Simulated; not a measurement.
# CH₃O (doublet): correlated methods under varied settings

Aim: run CH₃O (doublet) at one geometry under a spread of methods, basis sets, frozen cores, active spaces and options, and see what each costs and gives.

The runs use an electronic-structure code, Gaussian basis; the settings change from run to run.

### 1 The system

The geometry is a PBE0/def2-TZVP stationary point (not a proven minimum).

5 atoms, charge 0, spin multiplicity 2.

Atoms are counted from 1 here; the program's logs count them from 0.

Bond lengths: O1–C2 1.356 Å, C2–H3 1.104 Å, C2–H4 1.098 Å, C2–H5 1.104 Å. Angles: O1–C2–H3 108.9°, O1–C2–H4 114.9°, O1–C2–H5 108.9°, H3–C2–H4 110.0°, H3–C2–H5 103.7°, H4–C2–H5 110.0°.

### 2 CASSCF(3,2)/6-31G*

Input file in.yaml:

```yaml
crystal:
  periodic: [false, false, false]
  atoms:
    - {symbol: O, position_ang: [0.000000, 0.001105, 0.695061]}
    - {symbol: C, position_ang: [0.000000, 0.009438, -0.660775]}
    - {symbol: H, position_ang: [0.868643, -0.569422, -1.021453]}
    - {symbol: H, position_ang: [0.000000, 1.008845, -1.116196]}
    - {symbol: H, position_ang: [-0.868643, -0.569422, -1.021453]}
basis:
  gaussian: {orbitals: "6-31G*"}
magnetization: {spin_polarized: false, initial_magnetization: 1}
correlation: {active_space: {window: {electrons: 3, orbitals: 2}}}
```

Launch:

```bash
$ dft run in.yaml --threads 1 --pin off --events-out ev --progress --plain --max-ram 2393MiB
```

Output:

```text
Functional definition: HF
  name "HF"
  cite "Fock, Z. Phys. 61, 126 (1930) doi:10.1007/BF01340294"
  parent pbe
  exchange = exact_x
  correlation = 0
365 factors; integrals over basis functions are off by at most 1.7e-3 eV
mean field evaluation 1: about -3110.1530 eV, gradient 2.5e1 eV
mean field evaluation 2: about -3110.1533 eV, gradient 2.5e1 eV
mean field evaluation 4: about -3113.1721 eV, gradient 4.7e0 eV
mean field evaluation 8: about -3113.3824 eV, gradient 6.8e-2 eV
mean field evaluation 16: about -3113.2874 eV, gradient 2.2e-1 eV
mean field evaluation 32: about -3113.3178 eV, gradient 2.3e0 eV
mean field evaluation 64: about -3113.2881 eV, gradient 2.0e-6 eV
mean field -3113.38245207 eV, -114.4146947871 hartree, gradient 3.1e-6 eV, S^2 0.750000; 7 other end points of the search recorded, 0 dependent functions left out
reference -3113.38245207 eV, -114.4146947871 hartree; 9, 8 occupied and 27, 28 virtual orbitals, 365 factors
state -3113.38245207 eV, -114.4146947871 hartree
Total energy: -3113.38245207 eV, -114.4146947871 hartree
```

Wall time 0.57 s (1 thread of Arm Neoverse V2, shared host).

From the report: 2 determinants; active occupations 2.00, 1.00. With so small a space the active step adds no correlation: the energy is the mean field's.

### 3 BCCD(T) on ROHF/cc-pVDZ

in.yaml: that of step 2 with these lines changed.

```diff
@@ -9,4 +9,4 @@
 basis:
-  gaussian: {orbitals: "6-31G*"}
+  gaussian: {orbitals: cc-pVDZ}
 magnetization: {spin_polarized: false, initial_magnetization: 1}
-correlation: {active_space: {window: {electrons: 3, orbitals: 2}}}
+correlation: {method: bccd_t, electrons: all}
```

Same command.

Output:

```text
Functional definition: HF
  name "HF"
  cite "Fock, Z. Phys. 61, 126 (1930) doi:10.1007/BF01340294"
  parent pbe
  exchange = exact_x
  correlation = 0
386 factors; integrals over basis functions are off by at most 1.1e-3 eV
mean field evaluation 1: about -3110.6666 eV, gradient 2.3e1 eV
mean field evaluation 2: about -3110.7303 eV, gradient 2.3e1 eV
mean field evaluation 4: about -3113.4619 eV, gradient 4.3e0 eV
mean field evaluation 8: about -3113.6477 eV, gradient 3.0e-1 eV
mean field evaluation 16: about -3113.3906 eV, gradient 4.3e0 eV
mean field evaluation 32: about -3113.5522 eV, gradient 1.2e-6 eV
mean field evaluation 64: about -3113.4325 eV, gradient 6.3e0 eV
mean field evaluation 96: about -3112.5926 eV, gradient 1.9e1 eV
mean field evaluation 128: about -3113.4204 eV, gradient 5.8e0 eV
mean field -3113.64857099 eV, -114.4244744771 hartree, gradient 8.0e-6 eV, S^2 0.750000; 6 other end points of the search recorded, 0 dependent functions left out
mean field evaluation 160: about -3113.7732 eV, gradient 5.1e-2 eV
mean field evaluation 192: about -3113.6756 eV, gradient 2.0e-1 eV
determinant -3113.64857099 eV, -114.4244744771 hartree, with singles and doubles -3122.55924535 eV, -114.7519357199 hartree
determinant -3113.55216545 eV, -114.4209316390 hartree, with singles and doubles -3122.43775756 eV, -114.7474711259 hartree
determinant -3113.64857099 eV, -114.4244744771 hartree, with singles and doubles -3122.55954546 eV, -114.7519467486 hartree
determinant -3113.55216545 eV, -114.4209316390 hartree, with singles and doubles -3122.43800445 eV, -114.7474801990 hartree
reference -3113.64857099 eV, -114.4244744771 hartree; 9, 8 occupied and 34, 35 virtual orbitals, 386 factors
second order -7.98491094 eV of doubles, -0.08644896 eV of singles
cycle   1  -8.89684746 eV  change    1.4e-2 eV  update   4.7e-3
cycle   2  -8.89794415 eV  change   -1.1e-3 eV  update   1.5e-3
cycle   3  -8.89649780 eV  change    1.4e-3 eV  update   9.1e-4
cycle   4  -8.89639657 eV  change    1.0e-4 eV  update   3.4e-4
cycle   5  -8.89646990 eV  change   -7.3e-5 eV  update   1.3e-4
cycle   6  -8.89643664 eV  change    3.3e-5 eV  update   5.3e-5
cycle   7  -8.89642915 eV  change    7.5e-6 eV  update   2.4e-5
cycle   8  -8.89643252 eV  change   -3.4e-6 eV  update   8.5e-6
perturbative correction -0.20111253 eV, -0.0073907492 hartree
Total energy: -3122.74611604 eV, -114.7588030910 hartree
```

Run time: 4.2 s. Hardware: 1 thread of Arm Neoverse V2, shared host.

From the report: correlation -9.0975 eV; largest double amplitude 0.04.

### 4 CCSD/cc-pVDZ

in.yaml: that of step 3 with these lines changed.

```diff
@@ -9,4 +9,7 @@
 basis:
-  gaussian: {orbitals: cc-pVDZ}
+  gaussian: {orbitals: cc-pVDZ, point_charges: [{charge: -1.00, position_ang: [3.915, 0.716, -0.876]}]}
 magnetization: {spin_polarized: false, initial_magnetization: 1}
-correlation: {method: bccd_t, electrons: all}
+hamiltonian: {xc: {name: B3LYP}}
+correlation: {method: ccsd, electrons: outside_noble_gas}
+accuracy: high
+output: {forces: true}
```

The command is unchanged.

Output:

```text
Functional definition: B3LYP
  name "B3LYP"
  cite "Stephens, Devlin, Chabalowski & Frisch, J. Phys. Chem. 98, 11623 (1994) doi:10.1021/j100096a001"
  cite "Becke, Phys. Rev. A 38, 3098 (1988) doi:10.1103/PhysRevA.38.3098"
  cite "Lee, Yang & Parr, Phys. Rev. B 37, 785 (1988) doi:10.1103/PhysRevB.37.785"
  cite "Vosko, Wilk & Nusair, Can. J. Phys. 58, 1200 (1980) doi:10.1139/p80-159"
  parameter a0 = 0.2
  parameter ax = 0.72
  parameter ac = 0.81
  exchange = (1 - a0 - ax)*slater_x + ax*b88_x + a0*exact_x
  correlation = (1 - ac)*vwn_rpa_c + ac*lyp_c
960 factors; integrals over basis functions are off by at most 3.6e-9 eV
mean field evaluation 1: about -3128.4402 eV, gradient 3.1e1 eV
mean field evaluation 2: about -3128.5519 eV, gradient 3.0e1 eV
mean field evaluation 4: about -3130.8363 eV, gradient 5.5e0 eV
mean field evaluation 8: about -3130.9145 eV, gradient 3.0e-1 eV
mean field evaluation 16: about -3130.9153 eV, gradient 6.0e-3 eV
mean field evaluation 32: about -3130.8602 eV, gradient 3.4e-1 eV
mean field -3130.91527865 eV, -115.0590142797 hartree, gradient 8.9e-8 eV, S^2 0.750000; 2 other end points of the search recorded, 0 dependent functions left out
mean field evaluation 64: about -3113.7287 eV, gradient 5.8e0 eV
2 core orbitals not correlated: weight in the atoms' cores, before any rotation towards them, 1.000 or more for the frozen orbitals, at most 0.000 for the correlated occupied ones
reference -3113.37623544 eV, -114.4144663303 hartree; 7, 6 occupied and 34, 35 virtual orbitals, 960 factors
second order -8.31792492 eV of doubles, -0.35615798 eV of singles
cycle   1  -8.87728866 eV  change   -2.0e-1 eV  update   6.3e-2
cycle   2  -9.09010959 eV  change   -2.1e-1 eV  update   2.0e-2
cycle   3  -9.15315035 eV  change   -6.3e-2 eV  update   7.0e-3
cycle   4  -9.15649661 eV  change   -3.3e-3 eV  update   2.1e-3
cycle   5  -9.15645012 eV  change    4.6e-5 eV  update   7.9e-4
cycle   6  -9.15659327 eV  change   -1.4e-4 eV  update   3.4e-4
cycle   7  -9.15672301 eV  change   -1.3e-4 eV  update   1.8e-4
cycle   8  -9.15674376 eV  change   -2.1e-5 eV  update   1.5e-4
cycle   9  -9.15673758 eV  change    6.2e-6 eV  update   1.4e-4
cycle  10  -9.15674563 eV  change   -8.0e-6 eV  update   1.4e-4
cycle  11  -9.15678516 eV  change   -4.0e-5 eV  update   1.3e-4
cycle  12  -9.15675781 eV  change    2.7e-5 eV  update   9.2e-5
cycle  13  -9.15673693 eV  change    2.1e-5 eV  update   8.7e-5
cycle  14  -9.15674352 eV  change   -6.6e-6 eV  update   5.8e-5
cycle  15  -9.15676943 eV  change   -2.6e-5 eV  update   7.1e-6
cycle  16  -9.15678251 eV  change   -1.3e-5 eV  update   4.1e-6
cycle  17  -9.15678299 eV  change   -4.8e-7 eV  update   2.2e-6
cycle  18  -9.15678104 eV  change    2.0e-6 eV  update   1.1e-6
cycle  19  -9.15678054 eV  change    5.0e-7 eV  update   5.5e-7
cycle  20  -9.15678071 eV  change   -1.8e-7 eV  update   2.6e-7
cycle  21  -9.15678085 eV  change   -1.3e-7 eV  update   9.8e-8
cycle  22  -9.15678085 eV  change   -6.4e-9 eV  update   3.7e-8
cycle  23  -9.15678086 eV  change   -3.2e-9 eV  update   1.6e-8
cycle  24  -9.15678085 eV  change    2.8e-9 eV  update   6.9e-9
cycle  25  -9.15678085 eV  change  -4.4e-10 eV  update   4.1e-9
cycle  26  -9.15678085 eV  change  -1.1e-10 eV  update   3.2e-9
cycle  27  -9.15678085 eV  change   8.4e-10 eV  update   2.7e-9
cycle  28  -9.15678085 eV  change    1.6e-9 eV  update   2.2e-9
cycle  29  -9.15678085 eV  change   4.9e-10 eV  update   1.4e-9
the calculation of the forces begins
mean field evaluation 96: about -3113.3762 eV, gradient 1.3e1 eV
Total energy: -3122.53301629 eV, -114.7509718199 hartree
Atom 0 at     0.000000     0.001105     0.695061 Å, force    -0.025857    -0.008618     0.965255 eV/Å
Atom 1 at     0.000000     0.009438    -0.660775 Å, force    -0.044637    -0.196513    -0.583554 eV/Å
Atom 2 at     0.868643    -0.569422    -1.021453 Å, force     0.425699     0.122575    -0.005370 eV/Å
Atom 3 at     0.000000     1.008845    -1.116196 Å, force     0.128314     0.287701    -0.166161 eV/Å
Atom 4 at    -0.868643    -0.569422    -1.021453 Å, force    -0.377632    -0.151032    -0.154576 eV/Å
Dipole moment:     0.123015    -0.026951    -0.399520 e Å
```

Run time: 15 s. Hardware: 1 thread of Arm Neoverse V2, shared host.

From the report: correlation -9.1568 eV; T1 0.015; largest double amplitude 0.04. The orbitals are Kohn-Sham ones, so correlation energy and T1 don't compare with those on Hartree-Fock orbitals.

### 5 CCSDT(Q)/B/6-31G

Input file in.yaml:

```yaml
crystal:
  periodic: [false, false, false]
  atoms:
    - {symbol: O, position_ang: [0.000000, 0.001105, 0.695061]}
    - {symbol: C, position_ang: [0.000000, 0.009438, -0.660775]}
    - {symbol: H, position_ang: [0.868643, -0.569422, -1.021453]}
    - {symbol: H, position_ang: [0.000000, 1.008845, -1.116196]}
    - {symbol: H, position_ang: [-0.868643, -0.569422, -1.021453]}
basis:
  gaussian: {orbitals: 6-31G}
magnetization: {spin_polarized: true, initial_magnetization: 1}
hamiltonian: {xc: {name: PBE}}
correlation: {method: ccsdt_q_b, electrons: outside_noble_gas}
output: {forces: true}
```

The command is unchanged.

Output:

```text
Functional definition: PBE
  name "PBE"
  cite "Perdew, Burke & Ernzerhof, Phys. Rev. Lett. 77, 3865 (1996) doi:10.1103/PhysRevLett.77.3865"
  parent pbe
  parameter kappa = 0.804
  parameter beta = 0.06672455060314922
  exchange = pbe_x(kappa = kappa, mu = beta*pi^2/3)
  correlation = pbe_c(beta = beta)
515 factors; integrals over basis functions are off by at most 1.5e-7 eV
mean field evaluation 1: about -3123.3229 eV, gradient 2.4e1 eV
mean field evaluation 2: about -3123.3055 eV, gradient 2.4e1 eV
mean field evaluation 4: about -3125.9143 eV, gradient 4.8e0 eV
mean field evaluation 8: about -3126.0136 eV, gradient 2.5e-1 eV
mean field evaluation 16: about -3126.0139 eV, gradient 5.6e-6 eV
mean field evaluation 32: about -3126.0018 eV, gradient 8.7e-1 eV
mean field -3126.01393686 eV, -114.8788932912 hartree, gradient 1.0e-6 eV, S^2 0.751639; 6 other end points of the search recorded, 0 dependent functions left out
2 core orbitals not correlated: weight in the atoms' cores, before any rotation towards them, 1.000 or more for the frozen orbitals, at most 0.000 for the correlated occupied ones
reference -3111.74611021 eV, -114.3545603328 hartree; 7, 6 occupied and 15, 16 virtual orbitals, 515 factors
second order -5.28028468 eV of doubles, -0.34837669 eV of singles
cycle   1  -5.66599578 eV  change   -4.2e-2 eV  update   6.7e-2
cycle   2  -5.92802756 eV  change   -2.6e-1 eV  update   3.2e-2
cycle   3  -6.06894478 eV  change   -1.4e-1 eV  update   1.2e-2
cycle   4  -6.07304123 eV  change   -4.1e-3 eV  update   3.8e-3
cycle   5  -6.07150368 eV  change    1.5e-3 eV  update   2.0e-3
cycle   6  -6.07177173 eV  change   -2.7e-4 eV  update   7.8e-4
cycle   7  -6.07251117 eV  change   -7.4e-4 eV  update   3.8e-4
cycle   8  -6.07255035 eV  change   -3.9e-5 eV  update   1.6e-4
cycle   9  -6.07248924 eV  change    6.1e-5 eV  update   8.0e-5
cycle  10  -6.07247179 eV  change    1.7e-5 eV  update   3.2e-5
cycle  11  -6.07247244 eV  change   -6.5e-7 eV  update   1.6e-5
cycle  12  -6.07247357 eV  change   -1.1e-6 eV  update   7.4e-6
cycle  13  -6.07247933 eV  change   -5.8e-6 eV  update   3.6e-6
cycle  14  -6.07247990 eV  change   -5.6e-7 eV  update   1.7e-6
cycle  15  -6.07248060 eV  change   -7.0e-7 eV  update   7.6e-7
cycle  16  -6.07248102 eV  change   -4.3e-7 eV  update   3.8e-7
cycle  17  -6.07248103 eV  change   -8.0e-9 eV  update   1.6e-7
cycle  18  -6.07248107 eV  change   -4.3e-8 eV  update   8.7e-8
cycle  19  -6.07248102 eV  change    5.1e-8 eV  update   4.1e-8
perturbative correction -0.01135114 eV, -0.0004171466 hartree
the calculation of the forces begins
mean field evaluation 64: about -3111.7461 eV, gradient 1.0e1 eV
Total energy: -3117.82994237 eV, -114.5781370409 hartree
Atom 0 at     0.000000     0.001105     0.695061 Å, force     0.000000     0.041231     3.073485 eV/Å
Atom 1 at     0.000000     0.009438    -0.660775 Å, force     0.000000    -0.137624    -2.617851 eV/Å
Atom 2 at     0.868643    -0.569422    -1.021453 Å, force     0.291320    -0.052323    -0.153036 eV/Å
Atom 3 at     0.000000     1.008845    -1.116196 Å, force     0.000000     0.201039    -0.149562 eV/Å
Atom 4 at    -0.868643    -0.569422    -1.021453 Å, force    -0.291320    -0.052323    -0.153036 eV/Å
Dipole moment:     0.000000    -0.050027    -0.467363 e Å
```

Wall time 36 s (1 thread of Arm Neoverse V2, shared host); peak memory 0.57 GiB.

From the report: ⟨S²⟩ of the determinant 0.752 (pure doublet: 0.75); correlation -6.0838 eV; T1 0.021; largest double amplitude 0.04. The orbitals are Kohn-Sham ones, so correlation energy and T1 don't compare with those on Hartree-Fock orbitals.

### 6 All runs side by side

| level | correlated | functions | energy (eV) | time |
| --- | --- | --- | --- | --- |
| CASSCF(3,2)/6-31G* |  | 36 | -3113.3825 | 0.57 s |
| BCCD(T) on ROHF/cc-pVDZ | all | 43 | -3122.7461 | 4.2 s |
| CCSD/cc-pVDZ (beside a point charge, on B3LYP orbitals) | outside noble gas | 43 | -3122.5330 | 15 s |
| CCSDT(Q)/B/6-31G (on PBE orbitals) | outside noble gas | 24 | -3117.8299 | 36 s |

### 7 Results

| quantity | value |
| --- | --- |
| runs | 4 |
| quickest | CASSCF(3,2)/6-31G*, 0.57 s |
| slowest | CCSDT(Q)/B/6-31G (on PBE orbitals), 36 s |

What this shows: Total energies in different bases or with other cores can't be set against each other. CCSDT(Q)/B/6-31G (on PBE orbitals) took 63 times as long as CASSCF(3,2)/6-31G*.
